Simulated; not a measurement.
# MgNaH (singlet): correlated methods under varied settings at distance Na1–Mg2 = 3.245 Å

Aim: run MgNaH (singlet) at one geometry under a spread of methods and options, and see what each costs and gives.

Method: the settings change from run to run; program: unnamed code, Gaussian basis.

40 further runs of the same task are left out: 23 for a known fault of the program, 13 that didn't finish, 4 set aside as unsound or not needed. Runs told in other sessions of the task aren't counted.

## (1) The system

The geometry derives from a PBE0/def2-TZVP stationary point (not a proven minimum). One bond is set to the value named and the two fragments are kept rigid.

3 atoms, charge 0, spin multiplicity 1.

Atoms are counted from 1 here; the program's logs count them from 0.

Bond lengths: Mg2–H3 1.747 Å.

## (2) CCSDT on RHF/cc-pVDZ

The input, in.yaml:

```yaml
crystal:
  periodic: [false, false, false]
  atoms:
    - {symbol: Na, position_ang: [0.000000, 0.000000, 2.745800]}
    - {symbol: Mg, position_ang: [0.000000, 0.000000, -0.499200]}
    - {symbol: H, position_ang: [0.000000, 0.000000, -2.246600]}
basis:
  gaussian: {orbitals: cc-pVDZ}
magnetization: {spin_polarized: false}
correlation: {method: ccsdt, electrons: outside_noble_gas}
scf: {omitted_lower_state_checks: [cluster_reference]}
```

Command:

```
$ dft run in.yaml --threads 1 --pin off --events-out ev --progress --plain --max-ram 2393MiB
```

The log of the run, cut to the lines that bear on the results:

```text
Functional definition: HF
  name "HF"
  cite "Fock, Z. Phys. 61, 126 (1930) doi:10.1007/BF01340294"
  parent pbe
[...]
726 factors; integrals over basis functions are off by at most 1.5e-7 eV
[...]
mean field -9851.01021828 eV, -362.0179482671 hartree, gradient 1.1e-6 eV, S^2 0.000000; 0 other end points of the search recorded, 0 dependent functions left out
10 core orbitals not correlated: weight in the atoms' cores, before any rotation towards them, 1.000 or more for the frozen orbitals, at most 0.000 for the correlated occupied ones
reference -9851.01021828 eV, -362.0179482671 hartree; 2, 2 occupied and 29, 29 virtual orbitals, 726 factors
second order -1.20198921 eV of doubles, -0.00000000 eV of singles
cycle   1  -1.50769315 eV  change   -3.1e-1 eV  update   7.0e-2
[...]
cycle  16  -1.71828659 eV  change    1.2e-7 eV  update   2.9e-7
Total energy: -9852.72850487 eV, -362.0810941347 hartree
Checks for a lower state left out: cluster_reference
```

Run time: 1.4 s. Hardware: 1 thread of Arm Neoverse N1, shared host.

From the report: correlation -1.7183 eV; T1 0.015; largest double amplitude 0.07.

## (3) CCSD on RHF/6-31G

in.yaml, as its differences from that of step 2:

```diff
@@ -7,5 +7,4 @@
 basis:
-  gaussian: {orbitals: cc-pVDZ}
+  gaussian: {orbitals: 6-31G}
 magnetization: {spin_polarized: false}
-correlation: {method: ccsdt, electrons: outside_noble_gas}
-scf: {omitted_lower_state_checks: [cluster_reference]}
+correlation: {method: ccsd, electrons: valence, diis_vectors: 12}
```

Same command.

The log of the run, cut to the lines that bear on the results:

```text
Functional definition: HF
  name "HF"
  cite "Fock, Z. Phys. 61, 126 (1930) doi:10.1007/BF01340294"
  parent pbe
[...]
296 factors; integrals over basis functions are off by at most 1.1e-4 eV
[...]
mean field -9850.22021410 eV, -361.9889161491 hartree, gradient 1.1e-6 eV, S^2 0.000000; 0 other end points of the search recorded, 0 dependent functions left out
2 core orbitals not correlated: weight in the atoms' cores, before any rotation towards them, 1.000 or more for the frozen orbitals, at most 0.000 for the correlated occupied ones
reference -9850.22021410 eV, -361.9889161491 hartree; 10, 10 occupied and 16, 16 virtual orbitals, 296 factors
second order -0.85457965 eV of doubles, -0.00000000 eV of singles
cycle   1  -1.07081972 eV  change   -2.2e-1 eV  update   6.7e-2
[...]
cycle  11  -1.24634315 eV  change    9.3e-6 eV  update   9.4e-6
Total energy: -9851.46655725 eV, -362.0347184151 hartree
```

Wall time 0.45 s (1 thread of Arm Neoverse N1, shared host).

From the report: correlation -1.2463 eV; T1 0.014; largest double amplitude 0.09.

## (4) CCSDT(Q) on UHF/STO-3G

The input, in.yaml:

```yaml
crystal:
  periodic: [false, false, false]
  atoms:
    - {symbol: Na, position_ang: [0.000000, 0.000000, 2.745800]}
    - {symbol: Mg, position_ang: [0.000000, 0.000000, -0.499200]}
    - {symbol: H, position_ang: [0.000000, 0.000000, -2.246600]}
basis:
  gaussian: {orbitals: STO-3G}
magnetization: {spin_polarized: true, initial_magnetization: 0}
correlation: {method: ccsdt_q, electrons: outside_noble_gas}
scf: {omitted_lower_state_checks: [cluster_reference]}
output: {forces: true}
```

The command is unchanged.

The log of the run, cut to the lines that bear on the results:

```text
Functional definition: HF
  name "HF"
  cite "Fock, Z. Phys. 61, 126 (1930) doi:10.1007/BF01340294"
  parent pbe
[...]
291 factors; integrals over basis functions are off by at most 4.7e-8 eV
[...]
mean field -9721.71707738 eV, -357.2665129771 hartree, gradient 3.7e-6 eV, S^2 0.554869; 4 other end points of the search recorded, 0 dependent functions left out
10 core orbitals not correlated: weight in the atoms' cores, before any rotation towards them, 1.000 or more for the frozen orbitals, at most 0.000 for the correlated occupied ones
reference -9721.71707738 eV, -357.2665129771 hartree; 2, 2 occupied and 7, 7 virtual orbitals, 291 factors
second order -0.47347283 eV of doubles, -0.00000000 eV of singles
cycle   1  -0.63792205 eV  change   -1.6e-1 eV  update   5.9e-2
[...]
cycle  19  -1.13645981 eV  change   -1.9e-7 eV  update   1.3e-7
perturbative correction -0.00281346 eV, -0.0001033927 hartree
[...]
Total energy: -9722.85635065 eV, -357.3083804976 hartree
Atom 0 at     0.000000     0.000000     2.745800 Å, force     0.000000    -0.000000    -3.210917 eV/Å
Atom 1 at     0.000000     0.000000    -0.499200 Å, force     0.000000     0.000000     1.661145 eV/Å
Atom 2 at     0.000000     0.000000    -2.246600 Å, force    -0.000000    -0.000000     1.549772 eV/Å
Dipole moment:    -0.000000    -0.000000     1.537714 e Å
Checks for a lower state left out: cluster_reference
```

Run time: 2.5 s. Hardware: 1 thread of Arm Neoverse N1, shared host.

From the report: ⟨S²⟩ of the determinant 0.555 (pure singlet: 0.00); correlation -1.1393 eV; T1 0.147; largest double amplitude 0.34. The determinant of CCSDT(Q) (⟨S²⟩ 0.55) is far from a pure spin state, so its energy mixes those of several spin states; high orders of coupled cluster remove much of that, low ones don't.

## (5) BCCD(T) on RHF/cc-pVTZ

The input, in.yaml:

```yaml
crystal:
  periodic: [false, false, false]
  atoms:
    - {symbol: Na, position_ang: [0.000000, 0.000000, 2.745800]}
    - {symbol: Mg, position_ang: [0.000000, 0.000000, -0.499200]}
    - {symbol: H, position_ang: [0.000000, 0.000000, -2.246600]}
basis:
  gaussian: {orbitals: cc-pVTZ}
magnetization: {spin_polarized: false}
correlation: {method: bccd_t, electrons: outside_noble_gas}
scf: {lower_state_search: off}
output: {forces: true}
```

Launched as before.

The log of the run, cut to the lines that bear on the results:

```text
Functional definition: HF
  name "HF"
  cite "Fock, Z. Phys. 61, 126 (1930) doi:10.1007/BF01340294"
  parent pbe
[...]
464 factors; integrals over basis functions are off by at most 1.0e-3 eV
[...]
mean field -9851.34459520 eV, -362.0302363924 hartree, gradient 4.6e-6 eV, S^2 0.000000; 0 other end points of the search recorded, 0 dependent functions left out
10 core orbitals not correlated: weight in the atoms' cores, before any rotation towards them, 1.000 or more for the frozen orbitals, at most 0.000 for the correlated occupied ones
reference -9851.34459520 eV, -362.0302363924 hartree; 2, 2 occupied and 70, 70 virtual orbitals, 464 factors
second order -1.43515506 eV of doubles, -0.00000000 eV of singles
cycle   1  -1.72023093 eV  change   -2.9e-1 eV  update   6.7e-2
[...]
cycle  12  -1.90108511 eV  change   -2.5e-7 eV  update   1.2e-6
perturbative correction -0.02777447 eV, -0.0010206929 hartree
[...]
Total energy: -9853.27345478 eV, -362.1011206745 hartree
Atom 0 at     0.000000     0.000000     2.745800 Å, force    -0.000000    -0.000000    -0.306598 eV/Å
Atom 1 at     0.000000     0.000000    -0.499200 Å, force     0.000000     0.000000     0.325798 eV/Å
Atom 2 at     0.000000     0.000000    -2.246600 Å, force    -0.000000     0.000000    -0.019200 eV/Å
Dipole moment:    -0.000000     0.000000     1.412033 e Å
Checks for a lower state left out: starts, cluster_reference, orbital_swaps, neighbouring_geometries, increment
```

Run time: 6.5 s. Hardware: 1 thread of Arm Neoverse N1, shared host; peak memory 0.26 GiB.

From the report: correlation -1.9289 eV; largest double amplitude 0.05.

## (6) The runs in one table

Where basis and cores are those of an earlier FCI/cc-pVTZ run (-9853.2826 eV), and the records show the same count of frozen orbitals and kind of state, the miss against it is given; a blank cell means that this couldn't be shown.

```csv
level,correlated,functions,energy (eV),from FCI (meV),time
CCSDT on RHF/cc-pVDZ,outside noble gas,41,-9852.7285,,1.4 s
CCSD on RHF/6-31G,valence,28,-9851.4666,,0.45 s
CCSDT(Q) on UHF/STO-3G,outside noble gas,19,-9722.8564,,2.5 s
BCCD(T) on RHF/cc-pVTZ,outside noble gas,82,-9853.2735,9.1,6.5 s
```

## (7) What came out

```
quantity                          value
    runs                              4
quickest      CCSD on RHF/6-31G, 0.45 s
 slowest  BCCD(T) on RHF/cc-pVTZ, 6.5 s
```

What this shows: Total energies in different bases, with other cores or another treatment of relativity can't be set against each other. BCCD(T) on RHF/cc-pVTZ took 15 times as long as CCSD on RHF/6-31G; the jobs differ in more than the method.
